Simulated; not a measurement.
**SiH₃+ (triplet): correlated methods under varied settings**

What do other methods and options give for SiH₃+ (triplet) at this geometry, and how long do they take?

Program: an electronic-structure code, Gaussian basis. Level of theory: the settings change from run to run. These are calculated values, not measurements.

15 further runs of the same task are left out: 2 for a known fault of the program, 3 that didn't finish, 10 set aside as unsound or not needed.

### 1 The system

The geometry is a PBE0/def2-TZVP stationary point (not a proven minimum).

4 atoms, charge 1, spin multiplicity 3.

Atoms are counted from 1 here; the program's logs count them from 0.

Bond lengths: Si1–H2 1.492 Å, Si1–H3 1.694 Å, Si1–H4 1.694 Å. Angles: H2–Si1–H3 105.3°, H2–Si1–H4 105.3°, H3–Si1–H4 30.1°.

### 2 NEVPT4(SD)(4,6)/STO-3G

File in.yaml:

```yaml
crystal:
  periodic: [false, false, false]
  atoms:
    - {symbol: Si, position_ang: [0.000000, 0.067650, -0.078712]}
    - {symbol: H, position_ang: [0.000000, -1.225497, -0.823444]}
    - {symbol: H, position_ang: [0.439321, -0.329762, 1.508342]}
    - {symbol: H, position_ang: [-0.439321, -0.329762, 1.508342]}
basis:
  gaussian: {orbitals: STO-3G}
total_charge: 1
magnetization: {spin_polarized: false, initial_magnetization: 2}
correlation: {method: fic_nevpt4_sd, electrons: valence, active_space: {window: {electrons: 4, orbitals: 6}}}
```

Started as:

```bash
> dft run in.yaml --threads 1 --pin off --events-out ev --progress --plain --max-ram 2393MiB
```

The log of the run:

```text
Functional definition: HF
  name "HF"
  cite "Fock, Z. Phys. 61, 126 (1930) doi:10.1007/BF01340294"
  parent pbe
  exchange = exact_x
  correlation = 0
129 factors; integrals over basis functions are off by at most 4.1e-5 eV
mean field evaluation 1: about -7807.4147 eV, gradient 4.7e0 eV
mean field evaluation 2: about -7807.4218 eV, gradient 4.7e0 eV
mean field evaluation 4: about -7807.9225 eV, gradient 2.3e-1 eV
mean field evaluation 8: about -7807.9228 eV, gradient 8.6e-4 eV
mean field -7807.92284018 eV, -286.9358719764 hartree, gradient 2.7e-6 eV, S^2 2.000000; 0 other end points of the search recorded, 0 dependent functions left out
reference -7807.92284018 eV, -286.9358719764 hartree; 9, 7 occupied and 3, 5 virtual orbitals, 129 factors
state -7808.67131166 eV, -286.9633777959 hartree
state -7808.67131166 eV, -286.9633777959 hartree; corrected -7809.24655940 eV, -286.9845177604 hartree
state -7808.59645943 eV, -286.9606270273 hartree
state -7808.59645943 eV, -286.9606270273 hartree; corrected -7809.25792343 eV, -286.9849353811 hartree
state -7808.59645943 eV, -286.9606270273 hartree; corrected -7809.25792343 eV, -286.9849353811 hartree
the orbitals are reached from a further start. From the first start the search ends at -7808.67128313 eV, -286.9633767475 hartree
WARN: the results are in doubt because another end's mean lies 0.075 eV lower, and its corrected mean 0.011 eV higher
Total energy: -7809.25792343 eV, -286.9849353811 hartree
In doubt: another end's mean lies 0.075 eV lower, and its corrected mean 0.011 eV higher
```

Run time: 0.42 s. Hardware: 1 thread of Arm Neoverse V2, shared host.

From the report: 112 determinants; active occupations 1.96, 1.00, 1.00, 0.03, 0.01, 0.00. The program marks this result as in doubt; its last lines say why.

### 3 CASSCF(4,8)/6-31G

in.yaml, as its differences from that of step 2:

```diff
@@ -8,5 +8,6 @@
 basis:
-  gaussian: {orbitals: STO-3G}
+  gaussian: {orbitals: 6-31G}
 total_charge: 1
 magnetization: {spin_polarized: false, initial_magnetization: 2}
-correlation: {method: fic_nevpt4_sd, electrons: valence, active_space: {window: {electrons: 4, orbitals: 6}}}
+correlation: {active_space: {window: {electrons: 4, orbitals: 8}, states: [{multiplicity: 3, weights: [0.5, 1]}]}}
+output: {forces: true}
```

The command is unchanged.

The log of the run (excerpt; [...] marks lines left out):

```text
Functional definition: HF
  name "HF"
  cite "Fock, Z. Phys. 61, 126 (1930) doi:10.1007/BF01340294"
  parent pbe
[...]
406 factors; integrals over basis functions are off by at most 3.2e-8 eV
[...]
mean field -7896.29217136 eV, -290.1833849984 hartree, gradient 1.7e-6 eV, S^2 2.000000; 0 other end points of the search recorded, 0 dependent functions left out
reference -7896.29217136 eV, -290.1833849984 hartree; 9, 7 occupied and 10, 12 virtual orbitals, 406 factors
state -7897.02022960 eV, -290.2101406452 hartree
state -7892.88083458 eV, -290.0580206841 hartree
[...]
Total energy: -7894.26063292 eV, -290.1087273378 hartree
Atom 0 at     0.000000     0.067650    -0.078712 Å, force     0.000000     1.715520    -6.445822 eV/Å
Atom 1 at     0.000000    -1.225497    -0.823444 Å, force     0.000000    -0.222482    -0.399453 eV/Å
Atom 2 at     0.439321    -0.329762     1.508342 Å, force    -3.167746    -0.746519     3.422638 eV/Å
Atom 3 at    -0.439321    -0.329762     1.508342 Å, force     3.167746    -0.746519     3.422638 eV/Å
Dipole moment:    -0.000000    -0.041814     0.295297 e Å
```

Wall time 0.81 s (1 thread of Arm Neoverse V2, shared host).

From the report: 784 determinants; active occupations (of the averaged states) 1.96, 1.00, 0.66, 0.35, 0.03, 0.00, 0.00, 0.00.

### 4 CCSD on UHF/def2-TZVP

File in.yaml:

```yaml
crystal:
  periodic: [false, false, false]
  atoms:
    - {symbol: Si, position_ang: [0.000000, 0.067650, -0.078712]}
    - {symbol: H, position_ang: [0.000000, -1.225497, -0.823444]}
    - {symbol: H, position_ang: [0.439321, -0.329762, 1.508342]}
    - {symbol: H, position_ang: [-0.439321, -0.329762, 1.508342]}
basis:
  gaussian: {orbitals: def2-TZVP}
total_charge: 1
magnetization: {spin_polarized: true, initial_magnetization: 2}
correlation: {method: ccsd, electrons: outside_noble_gas}
scf: {lower_state_search: off}
```

Same command.

The log of the run (excerpt; [...] marks lines left out):

```text
Functional definition: HF
  name "HF"
  cite "Fock, Z. Phys. 61, 126 (1930) doi:10.1007/BF01340294"
  parent pbe
[...]
367 factors; integrals over basis functions are off by at most 9.8e-4 eV
[...]
mean field -7898.25596816 eV, -290.2555531997 hartree, gradient 4.6e-6 eV, S^2 2.006470; 0 other end points of the search recorded, 0 dependent functions left out
5 core orbitals not correlated: weight in the atoms' cores, before any rotation towards them, 1.000 or more for the frozen orbitals, at most 0.000 for the correlated occupied ones
reference -7898.25596816 eV, -290.2555531997 hartree; 4, 2 occupied and 46, 48 virtual orbitals, 367 factors
second order -2.32753064 eV of doubles, -0.00000000 eV of singles
cycle   1  -2.77497496 eV  change   -4.5e-1 eV  update   5.4e-2
[...]
cycle  11  -2.97841352 eV  change   -4.2e-7 eV  update   2.1e-6
Total energy: -7901.23438168 eV, -290.3650078778 hartree
Checks for a lower state left out: stability, starts, cluster_reference, orbital_swaps, neighbouring_geometries, increment
```

It took 0.54 s on 1 thread of Arm Neoverse V2, shared host.

From the report: ⟨S²⟩ of the determinant 2.006 (pure triplet: 2.00); correlation -2.9784 eV; T1 0.019; largest double amplitude 0.04.

### 5 CCSDT(Q) on ROHF/def2-mTZVP

File in.yaml:

```yaml
crystal:
  periodic: [false, false, false]
  atoms:
    - {symbol: Si, position_ang: [0.000000, 0.067650, -0.078712]}
    - {symbol: H, position_ang: [0.000000, -1.225497, -0.823444]}
    - {symbol: H, position_ang: [0.439321, -0.329762, 1.508342]}
    - {symbol: H, position_ang: [-0.439321, -0.329762, 1.508342]}
basis:
  gaussian: {orbitals: def2-mTZVP}
total_charge: 1
magnetization: {spin_polarized: false, initial_magnetization: 2}
correlation: {method: ccsdt_q, electrons: outside_noble_gas}
scf: {omitted_lower_state_checks: [cluster_reference]}
```

Launched as before.

The log of the run (excerpt; [...] marks lines left out):

```text
Functional definition: HF
  name "HF"
  cite "Fock, Z. Phys. 61, 126 (1930) doi:10.1007/BF01340294"
  parent pbe
[...]
505 factors; integrals over basis functions are off by at most 2.4e-7 eV
[...]
mean field -7897.64556889 eV, -290.2331214403 hartree, gradient 2.6e-6 eV, S^2 2.000000; 0 other end points of the search recorded, 0 dependent functions left out
5 core orbitals not correlated: weight in the atoms' cores, before any rotation towards them, 1.000 or more for the frozen orbitals, at most 0.000 for the correlated occupied ones
reference -7897.64556889 eV, -290.2331214403 hartree; 4, 2 occupied and 22, 24 virtual orbitals, 505 factors
second order -1.61561073 eV of doubles, -0.02504199 eV of singles
cycle   1  -2.01697364 eV  change   -3.8e-1 eV  update   5.6e-2
[...]
cycle  14  -2.27837066 eV  change   -1.2e-7 eV  update   2.4e-7
perturbative correction -0.00051708 eV, -0.0000190023 hartree
Total energy: -7899.92445663 eV, -290.3168690200 hartree
Checks for a lower state left out: cluster_reference
```

Run time: 2.1 s. Hardware: 1 thread of Arm Neoverse V2, shared host.

From the report: correlation -2.2789 eV; T1 0.023; largest double amplitude 0.05.

### 6 CCSDT/6-31G*

in.yaml, as its differences from that of step 5:

```diff
@@ -8,6 +8,7 @@
 basis:
-  gaussian: {orbitals: def2-mTZVP}
+  gaussian: {orbitals: "6-31G*"}
 total_charge: 1
 magnetization: {spin_polarized: false, initial_magnetization: 2}
-correlation: {method: ccsdt_q, electrons: outside_noble_gas}
-scf: {omitted_lower_state_checks: [cluster_reference]}
+hamiltonian: {xc: {name: B3LYP}}
+correlation: {method: ccsdt, electrons: all}
+accuracy: high
```

Same command.

The log of the run (excerpt; [...] marks lines left out):

```text
Functional definition: B3LYP
  name "B3LYP"
  cite "Stephens, Devlin, Chabalowski & Frisch, J. Phys. Chem. 98, 11623 (1994) doi:10.1021/j100096a001"
  cite "Becke, Phys. Rev. A 38, 3098 (1988) doi:10.1103/PhysRevA.38.3098"
  cite "Lee, Yang & Parr, Phys. Rev. B 37, 785 (1988) doi:10.1103/PhysRevB.37.785"
  cite "Vosko, Wilk & Nusair, Can. J. Phys. 58, 1200 (1980) doi:10.1139/p80-159"
[...]
475 factors; integrals over basis functions are off by at most 3.3e-9 eV
[...]
mean field -7913.49395534 eV, -290.8155388997 hartree, gradient 2.4e-8 eV, S^2 2.000000; 0 other end points of the search recorded, 0 dependent functions left out
reference -7896.90329598 eV, -290.2058434138 hartree; 9, 7 occupied and 16, 18 virtual orbitals, 475 factors
second order -2.02155455 eV of doubles, -0.19825077 eV of singles
cycle   1  -2.57270020 eV  change   -3.5e-1 eV  update   5.0e-2
[...]
cycle  21  -2.79013180 eV  change    1.4e-9 eV  update  8.4e-10
Total energy: -7899.69342777 eV, -290.3083788661 hartree
```

Run time: 6 s. Hardware: 1 thread of Arm Neoverse V2, shared host.

From the report: correlation -2.7901 eV; T1 0.013; largest double amplitude 0.05. The orbitals are Kohn-Sham ones, so correlation energy and T1 don't compare with those on Hartree-Fock orbitals.

### 7 CCSD(T) on UHF/6-31G*

in.yaml, as its differences from that of step 6:

```diff
@@ -10,5 +10,5 @@
 total_charge: 1
-magnetization: {spin_polarized: false, initial_magnetization: 2}
-hamiltonian: {xc: {name: B3LYP}}
-correlation: {method: ccsdt, electrons: all}
-accuracy: high
+magnetization: {spin_polarized: true, initial_magnetization: 2}
+correlation: {method: ccsd_t, electrons: outside_noble_gas}
+scf: {lower_state_search: light}
+output: {forces: true}
```

Launched as before.

The log of the run (excerpt; [...] marks lines left out):

```text
Functional definition: HF
  name "HF"
  cite "Fock, Z. Phys. 61, 126 (1930) doi:10.1007/BF01340294"
  parent pbe
[...]
261 factors; integrals over basis functions are off by at most 8.3e-4 eV
[...]
mean field -7897.18690763 eV, -290.2162659497 hartree, gradient 3.0e-6 eV, S^2 2.004010; 0 other end points of the search recorded, 0 dependent functions left out
5 core orbitals not correlated: weight in the atoms' cores, before any rotation towards them, 1.000 or more for the frozen orbitals, at most 0.000 for the correlated occupied ones
reference -7897.18690763 eV, -290.2162659497 hartree; 4, 2 occupied and 16, 18 virtual orbitals, 261 factors
second order -1.60491315 eV of doubles, -0.00000000 eV of singles
cycle   1  -1.99366019 eV  change   -3.9e-1 eV  update   5.2e-2
[...]
cycle  11  -2.18777031 eV  change   -7.1e-7 eV  update   1.3e-6
perturbative correction -0.04232635 eV, -0.0015554645 hartree
[...]
Total energy: -7899.41700428 eV, -290.2982204901 hartree
Atom 0 at     0.000000     0.067650    -0.078712 Å, force     0.000000     0.035081    -0.130126 eV/Å
Atom 1 at     0.000000    -1.225497    -0.823444 Å, force    -0.000000     0.002047     0.009752 eV/Å
Atom 2 at     0.439321    -0.329762     1.508342 Å, force    -0.582843    -0.018564     0.060187 eV/Å
Atom 3 at    -0.439321    -0.329762     1.508342 Å, force     0.582843    -0.018564     0.060187 eV/Å
Dipole moment:    -0.000000    -0.058611     0.266972 e Å
```

It took 0.36 s on 1 thread of Arm Neoverse V2, shared host.

From the report: ⟨S²⟩ of the determinant 2.004 (pure triplet: 2.00); correlation -2.2301 eV; T1 0.018; largest double amplitude 0.05.

### 8 All runs side by side

 † marks a result that the program doubts.

| level | correlated | functions | energy (eV) | time |
| --- | --- | --- | --- | --- |
| NEVPT4(SD)(4,6)/STO-3G † | valence | 12 | -7809.2579 | 0.42 s |
| CASSCF(4,8)/6-31G (mean of several states) |  | 19 | -7894.2606 | 0.81 s |
| CCSD on UHF/def2-TZVP | outside noble gas | 55 | -7901.2344 | 0.54 s |
| CCSDT(Q) on ROHF/def2-mTZVP | outside noble gas | 31 | -7899.9245 | 2.1 s |
| CCSDT/6-31G* (on B3LYP orbitals) | all | 25 | -7899.6934 | 6 s |
| CCSD(T) on UHF/6-31G* | outside noble gas | 25 | -7899.4170 | 0.36 s |

### 9 What came out

| quantity | value |
| --- | --- |
| runs | 6 |
| quickest | CCSD(T) on UHF/6-31G*, 0.36 s |
| slowest | CCSDT/6-31G* (on B3LYP orbitals), 6 s |

**Reading.** Total energies in different bases, with other cores or another treatment of relativity can't be set against each other. CCSDT/6-31G* (on B3LYP orbitals) took 17 times as long as CCSD(T) on UHF/6-31G*; the jobs differ in more than the method.
